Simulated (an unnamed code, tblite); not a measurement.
# The cluster ReO3: which spin state is lowest

Is the doublet the ground state of the cluster ReO3? Other spin states are computed and compared level by level.

The runs use the unnamed code, Gaussian basis; as each input shows.

The runs, in order: quartet, relaxed (GFN1-xTB, GFN2-xTB, PBE0-D4/def2-TZVP, PBE-D4/def2-TZVP, r2SCAN-D4/def2-TZVP, PBE-QIDH/def2-TZVP, B2PLYP/def2-TZVP, HF/def2-TZVP, revPBE-D4/def2-TZVP, LC-ωPBE/def2-TZVP, PBE+5HF/def2-TZVP, PBE+10HF/def2-TZVP, PBE+15HF/def2-TZVP, PBE+35HF/def2-TZVP, PBE+50HF/def2-TZVP, CCSD(T)/def2-TZVPP, MP2/def2-TZVP, RPA/def2-TZVP); the doublet's energies come from earlier runs.

**1. The structure**

The geometry is that of the doublet, from an earlier relaxation (r2SCAN-D4/def2-TZVP). At that level it is the lowest of the isomers that a small search found.

4 atoms, charge 0, spin multiplicity 2.

Atoms are counted from 1 here; the program's logs count them from 0.

Bond lengths: Re1–O2 1.685 Å, Re1–O3 1.899 Å, Re1–O4 1.907 Å, O3–O4 1.445 Å. Angles: O2–Re1–O3 125.2°, O2–Re1–O4 127.1°, O3–Re1–O4 44.6°, Re1–O3–O4 68.0°, Re1–O4–O3 67.4°.

Geometry (Å):

```tsv
atom	x (Å)	y (Å)	z (Å)
Re1	-0.56783	0.22745	0.32414
O2	-1.21732	-1.20762	0.92329
O3	0.51521	0.37548	-1.22906
O4	1.26994	0.60468	-0.01837
```

Re takes a core potential in the def2 sets. No spin-orbit coupling is included.

**2. Relaxing the quartet**

File in.yaml:

```yaml
crystal:
  periodic: [false, false, false]
  atoms:
    - {symbol: Re, position_ang: [-0.567833, 0.227455, 0.324136]}
    - {symbol: O, position_ang: [-1.217320, -1.207625, 0.923294]}
    - {symbol: O, position_ang: [0.515214, 0.375480, -1.229057]}
    - {symbol: O, position_ang: [1.269939, 0.604680, -0.018373]}
basis:
  gaussian: {orbitals: def2-TZVP}
magnetization: {spin_polarized: true, initial_magnetization: 3}
hamiltonian: {xc: r2scan, dispersion: d4}
scf: {lower_state_search: "off"}
output: {orbitals: {seedname: orbitals}}
relax: {f_tol: 0.02, max_steps: 100}
```

The run is started by

```sh
$ dft run in.yaml --threads 4 --pin off --events-out ev --progress --plain --max-ram 3916MiB
```

What it wrote, cut to the lines that bear on the results:

```text
Functional definition: r2SCAN
  name "r2SCAN"
  cite "Furness, Kaplan, Ning, Perdew & Sun, J. Phys. Chem. Lett. 11, 8208 (2020) doi:10.1021/acs.jpclett.0c02405"
  cite "Furness, Kaplan, Ning, Perdew & Sun, J. Phys. Chem. Lett. 11, 9248 (2020) doi:10.1021/acs.jpclett.0c03077"
  parent r2scan
[...]
795 factors; their error is unknown
[...]
mean field -8270.30318079 eV, -303.9280360812 hartree, gradient 1.6e-6 eV, S^2 3.767762; 0 other end points of the search recorded, 0 dependent functions left out
[...]
reference -8270.30319429 eV, -303.9280365774 hartree; 21, 18 occupied and 112, 115 virtual orbitals, 795 factors
relax step   1: F+E_penalty+E_count = -8270.32111404 eV  Δ(F+E_penalty+E_count) = +0.000e0 eV  max|allowed force component| = 7.183e-1 eV/Å  Δτ_max = 0.0000 Å  (24 SCF iters, accepted)
[...]
relax step   4: F+E_penalty+E_count = -8270.40476393 eV  Δ(F+E_penalty+E_count) = -1.104e-4 eV  max|allowed force component| = 2.024e-2 eV/Å  Δτ_max = 0.0058 Å  (27 SCF iters, accepted)
[...]
relax step   5: F+E_penalty+E_count = -8270.40479946 eV  Δ(F+E_penalty+E_count) = -3.553e-5 eV  max|allowed force component| = 3.631e-3 eV/Å  Δτ_max = 0.0023 Å  (28 SCF iters, accepted)
Total energy: -8270.40481289 eV, -303.9317709918 hartree
Atom 0 at    -0.520083     0.121489     0.295458 Å, force    -0.000335    -0.003590     0.000237 eV/Å
Atom 1 at    -1.312569    -1.206290     0.997809 Å, force     0.001548     0.003467    -0.001513 eV/Å
Atom 2 at     0.538758     0.438980    -1.268536 Å, force     0.000565     0.000377     0.003631 eV/Å
Atom 3 at     1.293894     0.645811    -0.024731 Å, force    -0.001778    -0.000253    -0.002355 eV/Å
Dipole moment:    -0.242866     0.238182     0.107771 e Å
Checks for a lower state left out: stability, starts, cluster_reference, orbital_swaps, neighbouring_geometries, increment
```

Wall time 13 s (4 threads of Arm Neoverse V1, shared host).

The steps of the relaxation:

```tsv
step	energy from step 1 (eV)	largest force component (eV/Å)
1	0.0000	0.7183
2	-0.0604	0.3663
3	-0.0835	0.0340
4	-0.0837	0.0202
5	-0.0837	0.0036
```

Distances of close pairs at the start and the end, largest changes first:

```tsv
bond	before (Å)	after (Å)	change (Å)
O3–O4	1.445	1.470	+0.025
Re1–O3	1.899	1.915	+0.016
Re1–O2	1.685	1.698	+0.013
Re1–O4	1.907	1.915	+0.008
```

**3. Quartet, first pass, PBE0-D4/def2-SVP**

start.molden holds the orbitals of an earlier run on this state, given as this run's starting guess.

File in.yaml:

```yaml
crystal:
  periodic: [false, false, false]
  atoms:
    - {symbol: Re, position_ang: [-0.520083, 0.121489, 0.295458]}
    - {symbol: O, position_ang: [-1.312569, -1.206290, 0.997809]}
    - {symbol: O, position_ang: [0.538758, 0.438980, -1.268536]}
    - {symbol: O, position_ang: [1.293894, 0.645811, -0.024731]}
basis:
  gaussian: {orbitals: def2-SVP, initial_orbitals: start.molden}
magnetization: {spin_polarized: true, initial_magnetization: 3}
hamiltonian: {xc: pbe0, dispersion: d4}
output: {orbitals: {seedname: orbitals}}
```

Launched as before.

What it wrote:

```text
Functional definition: PBE0
  name "PBE0"
  cite "Adamo & Barone, J. Chem. Phys. 110, 6158 (1999) doi:10.1063/1.478522"
  cite "Perdew, Burke & Ernzerhof, Phys. Rev. Lett. 77, 3865 (1996) doi:10.1103/PhysRevLett.77.3865"
  parent pbe
  parameter a = 0.25
  parameter kappa = 0.804
  parameter beta = 0.06672455060314922
  exchange = (1 - a)*pbe_x(kappa = kappa, mu = beta*pi^2/3) + a*exact_x
  correlation = pbe_c(beta = beta)
702 factors; integrals over basis functions are off by at most 7.4e-4 eV
mean field evaluation 1: about -8256.1865 eV, gradient 1.5e1 eV
mean field evaluation 2: about -8256.5118 eV, gradient 4.5e-1 eV
mean field evaluation 4: about -8256.6967 eV, gradient 4.9e-3 eV
mean field evaluation 8: about -8247.9986 eV, gradient 4.7e1 eV
mean field evaluation 16: about -8256.6960 eV, gradient 3.0e-1 eV
mean field -8256.69669716 eV, -303.4280070307 hartree, gradient 6.3e-5 eV, S^2 3.769496; 1 other end points of the search recorded, 0 dependent functions left out
reference -8256.69673236 eV, -303.4280083242 hartree; 21, 18 occupied and 53, 56 virtual orbitals, 702 factors
Total energy: -8256.76661981 eV, -303.4305766407 hartree
```

It took 2 s on 4 threads of Arm Neoverse V1, shared host.

Report: HOMO -7.43 eV, LUMO -3.92 eV (over both spins); ⟨S²⟩ 3.769 (pure: 3.75).

**4. Quartet, GFN1-xTB**

Tight binding, by tblite at 300 K electronic temperature and without a spin-polarisation term:

```python
tblite.interface.Calculator('GFN1-xTB', numbers, positions, charge=0, uhf=3).singlepoint()
```

Energy -439.8546 eV.

**5. Quartet, GFN2-xTB**

Tight binding, by tblite at 300 K electronic temperature and without a spin-polarisation term:

```python
tblite.interface.Calculator('GFN2-xTB', numbers, positions, charge=0, uhf=3).singlepoint()
```

Energy -415.9445 eV.

**6. Quartet, PBE0-D4/def2-TZVP**

Edit in.yaml of step 3 so:

```diff
@@ -8,5 +8,6 @@
 basis:
-  gaussian: {orbitals: def2-SVP, initial_orbitals: start.molden}
+  gaussian: {orbitals: def2-TZVP, initial_orbitals: start.molden}
 magnetization: {spin_polarized: true, initial_magnetization: 3}
 hamiltonian: {xc: pbe0, dispersion: d4}
+scf: {omitted_lower_state_checks: [starts]}
 output: {orbitals: {seedname: orbitals}}
```

Launched as before.

What it wrote:

```text
Functional definition: PBE0
  name "PBE0"
  cite "Adamo & Barone, J. Chem. Phys. 110, 6158 (1999) doi:10.1063/1.478522"
  cite "Perdew, Burke & Ernzerhof, Phys. Rev. Lett. 77, 3865 (1996) doi:10.1103/PhysRevLett.77.3865"
  parent pbe
  parameter a = 0.25
  parameter kappa = 0.804
  parameter beta = 0.06672455060314922
  exchange = (1 - a)*pbe_x(kappa = kappa, mu = beta*pi^2/3) + a*exact_x
  correlation = pbe_c(beta = beta)
these checks for a lower state are left out or cut short: starts
848 factors; their error is unknown
mean field evaluation 1: about -8261.2259 eV, gradient 1.2e2 eV
mean field evaluation 2: about -8264.7824 eV, gradient 3.5e0 eV
mean field evaluation 4: about -8264.8656 eV, gradient 2.0e-1 eV
mean field evaluation 8: about -8264.8658 eV, gradient 1.5e-5 eV
mean field -8264.86580231 eV, -303.7282161075 hartree, gradient 1.5e-5 eV, S^2 3.771127; 0 other end points of the search recorded, 0 dependent functions left out
reference -8264.86583143 eV, -303.7282171778 hartree; 21, 18 occupied and 112, 115 virtual orbitals, 848 factors
Total energy: -8264.93571888 eV, -303.7307854943 hartree
Checks for a lower state left out: starts
```

It took 2.1 s on 4 threads of Arm Neoverse V1, shared host.

From the report: HOMO -7.45 eV, LUMO -3.83 eV (over both spins); ⟨S²⟩ 3.771 (pure: 3.75).

**7. Quartet, PBE-D4/def2-TZVP**

Edit in.yaml of step 6 so:

```diff
@@ -10,3 +10,3 @@
 magnetization: {spin_polarized: true, initial_magnetization: 3}
-hamiltonian: {xc: pbe0, dispersion: d4}
+hamiltonian: {xc: pbe, dispersion: d4}
 scf: {omitted_lower_state_checks: [starts]}
```

Launched as before.

What it wrote:

```text
Functional definition: PBE
  name "PBE"
  cite "Perdew, Burke & Ernzerhof, Phys. Rev. Lett. 77, 3865 (1996) doi:10.1103/PhysRevLett.77.3865"
  parent pbe
  parameter kappa = 0.804
  parameter beta = 0.06672455060314922
  exchange = pbe_x(kappa = kappa, mu = beta*pi^2/3)
  correlation = pbe_c(beta = beta)
these checks for a lower state are left out or cut short: starts
795 factors; their error is unknown
mean field evaluation 1: about -8267.3306 eV, gradient 7.1e0 eV
mean field evaluation 2: about -8267.5023 eV, gradient 2.5e-1 eV
mean field evaluation 4: about -8267.4960 eV, gradient 1.6e-1 eV
mean field evaluation 8: about -8267.4960 eV, gradient 1.6e-5 eV
mean field -8267.49601352 eV, -303.8248745869 hartree, gradient 1.6e-5 eV, S^2 3.763071; 0 other end points of the search recorded, 0 dependent functions left out
reference -8267.49605485 eV, -303.8248761058 hartree; 21, 18 occupied and 112, 115 virtual orbitals, 795 factors
Total energy: -8267.57942186 eV, -303.8279397869 hartree
Checks for a lower state left out: starts
```

Wall time 1.6 s (4 threads of Arm Neoverse V1, shared host).

HOMO -5.75 eV, LUMO -4.77 eV (over both spins); ⟨S²⟩ 3.763 (pure: 3.75).

**8. Quartet, r2SCAN-D4/def2-TZVP**

Edit in.yaml of step 7 so:

```diff
@@ -10,3 +10,3 @@
 magnetization: {spin_polarized: true, initial_magnetization: 3}
-hamiltonian: {xc: pbe, dispersion: d4}
+hamiltonian: {xc: r2scan, dispersion: d4}
 scf: {omitted_lower_state_checks: [starts]}
```

The command is unchanged.

What it wrote:

```text
Functional definition: r2SCAN
  name "r2SCAN"
  cite "Furness, Kaplan, Ning, Perdew & Sun, J. Phys. Chem. Lett. 11, 8208 (2020) doi:10.1021/acs.jpclett.0c02405"
  cite "Furness, Kaplan, Ning, Perdew & Sun, J. Phys. Chem. Lett. 11, 9248 (2020) doi:10.1021/acs.jpclett.0c03077"
  parent r2scan
  parameter k0 = 0.174
  parameter k1 = 0.065
  parameter a1 = 4.9479
  exchange = r2scan_x(k0 = k0, k1 = k1, a1 = a1)
  correlation = r2scan_c
these checks for a lower state are left out or cut short: starts
795 factors; their error is unknown
mean field evaluation 1: about -8270.3366 eV, gradient 4.0e0 eV
mean field evaluation 2: about -8270.3986 eV, gradient 7.6e-2 eV
mean field evaluation 4: about -8270.3871 eV, gradient 5.0e-4 eV
mean field -8270.38707212 eV, -303.9311190306 hartree, gradient 1.8e-5 eV, S^2 3.771580; 0 other end points of the search recorded, 0 dependent functions left out
reference -8270.38708554 eV, -303.9311195239 hartree; 21, 18 occupied and 112, 115 virtual orbitals, 795 factors
Total energy: -8270.40484488 eV, -303.9317721676 hartree
Checks for a lower state left out: starts
```

It took 3.9 s on 4 threads of Arm Neoverse V1, shared host.

HOMO -6.16 eV, LUMO -4.32 eV (over both spins); ⟨S²⟩ 3.772 (pure: 3.75).

**9. Quartet, PBE-QIDH/def2-TZVP**

Edit in.yaml of step 8 so:

```diff
@@ -10,4 +10,3 @@
 magnetization: {spin_polarized: true, initial_magnetization: 3}
-hamiltonian: {xc: r2scan, dispersion: d4}
+hamiltonian: {xc: {name: PBE-QIDH}}
 scf: {omitted_lower_state_checks: [starts]}
-output: {orbitals: {seedname: orbitals}}
```

Launched as before.

What it wrote, cut to the lines that bear on the results:

```text
Functional definition: PBE-QIDH
  name "PBE-QIDH"
  cite "Brémond, Sancho-García, Pérez-Jiménez & Adamo, J. Chem. Phys. 141, 031101 (2014) doi:10.1063/1.4890314"
  cite "Perdew, Burke & Ernzerhof, Phys. Rev. Lett. 77, 3865 (1996) doi:10.1103/PhysRevLett.77.3865"
[...]
985 factors; integrals over basis functions are off by at most 9.8e-4 eV
[...]
mean field -8248.28625701 eV, -303.1189290559 hartree, gradient 3.0e-6 eV, S^2 3.814485; 0 other end points of the search recorded, 0 dependent functions left out
3 core orbitals not correlated: weight in the atoms' cores, before any rotation towards them, 1.000 or more for the frozen orbitals, at most 0.000 for the correlated occupied ones
reference -8248.28626820 eV, -303.1189294671 hartree; 18, 15 occupied and 112, 115 virtual orbitals, 985 factors
second order -34.84367260 eV of doubles, -0.00000000 eV of singles
Total energy: -8259.90082573 eV, -303.5457565838 hartree
Checks for a lower state left out: starts
```

It took 4.5 s on 4 threads of Arm Neoverse V1, shared host.

From the report: ⟨S²⟩ 3.814 (pure: 3.75).

**10. Quartet, B2PLYP/def2-TZVP**

Edit in.yaml of step 9 so:

```diff
@@ -10,3 +10,3 @@
 magnetization: {spin_polarized: true, initial_magnetization: 3}
-hamiltonian: {xc: {name: PBE-QIDH}}
+hamiltonian: {xc: {name: B2PLYP}}
 scf: {omitted_lower_state_checks: [starts]}
```

Launched as before.

What it wrote, cut to the lines that bear on the results:

```text
Functional definition: B2PLYP
  name "B2PLYP"
  cite "Grimme, J. Chem. Phys. 124, 034108 (2006) doi:10.1063/1.2148954"
  cite "Becke, Phys. Rev. A 38, 3098 (1988) doi:10.1103/PhysRevA.38.3098"
  cite "Lee, Yang & Parr, Phys. Rev. B 37, 785 (1988) doi:10.1103/PhysRevB.37.785"
[...]
985 factors; integrals over basis functions are off by at most 9.8e-4 eV
[...]
mean field -8253.53156353 eV, -303.3116905153 hartree, gradient 6.5e-6 eV, S^2 3.782909; 0 other end points of the search recorded, 0 dependent functions left out
3 core orbitals not correlated: weight in the atoms' cores, before any rotation towards them, 1.000 or more for the frozen orbitals, at most 0.000 for the correlated occupied ones
reference -8253.53169570 eV, -303.3116953723 hartree; 18, 15 occupied and 112, 115 virtual orbitals, 985 factors
second order -38.40471346 eV of doubles, -0.00000000 eV of singles
Total energy: -8263.90096834 eV, -303.6927591131 hartree
Checks for a lower state left out: starts
```

It took 3.4 s on 4 threads of Arm Neoverse V1, shared host.

Report: ⟨S²⟩ 3.783 (pure: 3.75).

**11. Quartet, HF/def2-TZVP**

Edit in.yaml of step 10 so:

```diff
@@ -10,3 +10,4 @@
 magnetization: {spin_polarized: true, initial_magnetization: 3}
-hamiltonian: {xc: {name: B2PLYP}}
+hamiltonian: {xc: hf}
 scf: {omitted_lower_state_checks: [starts]}
+output: {orbitals: {seedname: orbitals}}
```

Same command.

What it wrote:

```text
Functional definition: HF
  name "HF"
  cite "Fock, Z. Phys. 61, 126 (1930) doi:10.1007/BF01340294"
  parent pbe
  exchange = exact_x
  correlation = 0
these checks for a lower state are left out or cut short: starts
1055 factors; their error is unknown
mean field evaluation 1: about -8219.1982 eV, gradient 1.9e1 eV
mean field evaluation 2: about -8220.5376 eV, gradient 1.8e0 eV
mean field evaluation 4: about -8220.6362 eV, gradient 3.0e-2 eV
mean field evaluation 8: about -8220.7497 eV, gradient 2.6e-5 eV
mean field -8220.74972020 eV, -302.1069799930 hartree, gradient 4.4e-5 eV, S^2 3.995878; 0 other end points of the search recorded, 0 dependent functions left out
reference -8220.74972020 eV, -302.1069799930 hartree; 21, 18 occupied and 112, 115 virtual orbitals, 1055 factors
Total energy: -8220.74972020 eV, -302.1069799930 hartree
Checks for a lower state left out: starts
```

Run time: 1.8 s. Hardware: 4 threads of Arm Neoverse V1, shared host.

Report: HOMO -11.35 eV, LUMO -0.22 eV (over both spins); ⟨S²⟩ 3.996 (pure: 3.75). Doubts: spin contamination.

**12. Quartet, revPBE-D4/def2-TZVP**

Edit in.yaml of step 11 so:

```diff
@@ -10,3 +10,3 @@
 magnetization: {spin_polarized: true, initial_magnetization: 3}
-hamiltonian: {xc: hf}
+hamiltonian: {xc: {name: revPBE}, dispersion: d4}
 scf: {omitted_lower_state_checks: [starts]}
```

Same command.

What it wrote:

```text
Functional definition: revPBE
  name "revPBE"
  cite "Zhang & Yang, Phys. Rev. Lett. 80, 890 (1998) doi:10.1103/PhysRevLett.80.890"
  cite "Perdew, Burke & Ernzerhof, Phys. Rev. Lett. 77, 3865 (1996) doi:10.1103/PhysRevLett.77.3865"
  parameter kappa = 1.245
  parameter beta = 0.06672455060314922
  exchange = pbe_x(kappa = kappa, mu = beta*pi^2/3)
  correlation = pbe_c(beta = beta)
these checks for a lower state are left out or cut short: starts
795 factors; their error is unknown
mean field evaluation 1: about -8272.5605 eV, gradient 7.7e0 eV
mean field evaluation 2: about -8272.7085 eV, gradient 2.4e-1 eV
mean field evaluation 4: about -8272.7022 eV, gradient 1.6e-1 eV
mean field evaluation 8: about -8272.7023 eV, gradient 1.6e-5 eV
mean field -8272.70227796 eV, -304.0162012761 hartree, gradient 1.6e-5 eV, S^2 3.764309; 0 other end points of the search recorded, 0 dependent functions left out
reference -8272.70232894 eV, -304.0162031493 hartree; 21, 18 occupied and 112, 115 virtual orbitals, 795 factors
Total energy: -8272.92574415 eV, -304.0244135071 hartree
Checks for a lower state left out: starts
```

It took 1.6 s on 4 threads of Arm Neoverse V1, shared host.

Report: HOMO -5.68 eV, LUMO -4.61 eV (over both spins); ⟨S²⟩ 3.764 (pure: 3.75).

**13. Quartet, LC-ωPBE/def2-TZVP**

Edit in.yaml of step 12 so:

```diff
@@ -10,3 +10,3 @@
 magnetization: {spin_polarized: true, initial_magnetization: 3}
-hamiltonian: {xc: {name: revPBE}, dispersion: d4}
+hamiltonian: {xc: {name: LC-wPBE}}
 scf: {omitted_lower_state_checks: [starts]}
```

The command is unchanged.

What it wrote, cut to the lines that bear on the results:

```text
Functional definition: LC-wPBE
  name "LC-wPBE"
  cite "Vydrov & Scuseria, J. Chem. Phys. 125, 234109 (2006) doi:10.1063/1.2409292"
  cite "Heyd & Scuseria, J. Chem. Phys. 120, 7274 (2004) doi:10.1063/1.1668634"
  cite "Ernzerhof & Perdew, J. Chem. Phys. 109, 3313 (1998) doi:10.1063/1.476928"
  cite "Perdew, Burke & Ernzerhof, Phys. Rev. Lett. 77, 3865 (1996) doi:10.1103/PhysRevLett.77.3865"
  parent pbe
[...]
795 factors; their error is unknown
215 factors; integrals over basis functions are off by at most 2.8e-5 eV
[...]
mean field -8268.02874994 eV, -303.8444522890 hartree, gradient 1.3e-5 eV, S^2 3.771505; 0 other end points of the search recorded, 0 dependent functions left out
reference -8268.02874994 eV, -303.8444522892 hartree; 21, 18 occupied and 112, 115 virtual orbitals, 795 factors
Total energy: -8268.02874994 eV, -303.8444522892 hartree
Checks for a lower state left out: starts
```

Run time: 2.4 s. Hardware: 4 threads of Arm Neoverse V1, shared host.

From the report: HOMO -10.25 eV, LUMO -1.54 eV (over both spins); ⟨S²⟩ 3.772 (pure: 3.75).

**14. Quartet, PBE+5HF/def2-TZVP**

Edit in.yaml of step 13 so:

```diff
@@ -10,3 +10,3 @@
 magnetization: {spin_polarized: true, initial_magnetization: 3}
-hamiltonian: {xc: {name: LC-wPBE}}
+hamiltonian: {xc: {text: "exchange = 0.95*pbe_x + 0.05*exact_x\ncorrelation = pbe_c"}}
 scf: {omitted_lower_state_checks: [starts]}
```

Launched as before.

What it wrote:

```text
Functional definition: unnamed
  exchange = 0.95*pbe_x + 0.05*exact_x
  correlation = pbe_c
these checks for a lower state are left out or cut short: starts
795 factors; their error is unknown
mean field evaluation 1: about -8266.8332 eV, gradient 5.6e0 eV
mean field evaluation 2: about -8266.9429 eV, gradient 1.5e-1 eV
mean field evaluation 4: about -8266.9419 eV, gradient 1.6e-3 eV
mean field -8266.94192709 eV, -303.8045122861 hartree, gradient 4.9e-5 eV, S^2 3.764360; 0 other end points of the search recorded, 0 dependent functions left out
reference -8266.94196584 eV, -303.8045137101 hartree; 21, 18 occupied and 112, 115 virtual orbitals, 795 factors
Total energy: -8266.94196584 eV, -303.8045137101 hartree
Checks for a lower state left out: starts
```

It took 2 s on 4 threads of Arm Neoverse V1, shared host.

Report: HOMO -6.09 eV, LUMO -4.56 eV (over both spins); ⟨S²⟩ 3.764 (pure: 3.75).

**15. Quartet, PBE+10HF/def2-TZVP**

Edit in.yaml of step 14 so:

```diff
@@ -10,3 +10,3 @@
 magnetization: {spin_polarized: true, initial_magnetization: 3}
-hamiltonian: {xc: {text: "exchange = 0.95*pbe_x + 0.05*exact_x\ncorrelation = pbe_c"}}
+hamiltonian: {xc: {text: "exchange = 0.90*pbe_x + 0.10*exact_x\ncorrelation = pbe_c"}}
 scf: {omitted_lower_state_checks: [starts]}
```

Launched as before.

What it wrote:

```text
Functional definition: unnamed
  exchange = 0.90*pbe_x + 0.10*exact_x
  correlation = pbe_c
these checks for a lower state are left out or cut short: starts
795 factors; their error is unknown
mean field evaluation 1: about -8266.3357 eV, gradient 4.2e0 eV
mean field evaluation 2: about -8266.3974 eV, gradient 9.6e-2 eV
mean field evaluation 4: about -8266.4019 eV, gradient 1.0e-3 eV
mean field -8266.40193954 eV, -303.7846681095 hartree, gradient 1.9e-5 eV, S^2 3.765805; 0 other end points of the search recorded, 0 dependent functions left out
reference -8266.40197577 eV, -303.7846694409 hartree; 21, 18 occupied and 112, 115 virtual orbitals, 795 factors
Total energy: -8266.40197577 eV, -303.7846694409 hartree
Checks for a lower state left out: starts
```

Wall time 1.9 s (4 threads of Arm Neoverse V1, shared host).

Report: HOMO -6.43 eV, LUMO -4.38 eV (over both spins); ⟨S²⟩ 3.766 (pure: 3.75).

**16. Quartet, PBE+15HF/def2-TZVP**

Edit in.yaml of step 15 so:

```diff
@@ -10,3 +10,3 @@
 magnetization: {spin_polarized: true, initial_magnetization: 3}
-hamiltonian: {xc: {text: "exchange = 0.90*pbe_x + 0.10*exact_x\ncorrelation = pbe_c"}}
+hamiltonian: {xc: {text: "exchange = 0.85*pbe_x + 0.15*exact_x\ncorrelation = pbe_c"}}
 scf: {omitted_lower_state_checks: [starts]}
```

Same command.

What it wrote:

```text
Functional definition: unnamed
  exchange = 0.85*pbe_x + 0.15*exact_x
  correlation = pbe_c
these checks for a lower state are left out or cut short: starts
810 factors; their error is unknown
mean field evaluation 1: about -8265.8383 eV, gradient 2.8e0 eV
mean field evaluation 2: about -8265.8657 eV, gradient 4.2e-2 eV
mean field evaluation 4: about -8265.8760 eV, gradient 3.1e-4 eV
mean field -8265.87601979 eV, -303.7653409154 hartree, gradient 2.3e-5 eV, S^2 3.767409; 0 other end points of the search recorded, 0 dependent functions left out
reference -8265.87605358 eV, -303.7653421571 hartree; 21, 18 occupied and 112, 115 virtual orbitals, 810 factors
Total energy: -8265.87605358 eV, -303.7653421571 hartree
Checks for a lower state left out: starts
```

Run time: 1.9 s. Hardware: 4 threads of Arm Neoverse V1, shared host.

From the report: HOMO -6.77 eV, LUMO -4.19 eV (over both spins); ⟨S²⟩ 3.767 (pure: 3.75).

[end of part 1 of 2]
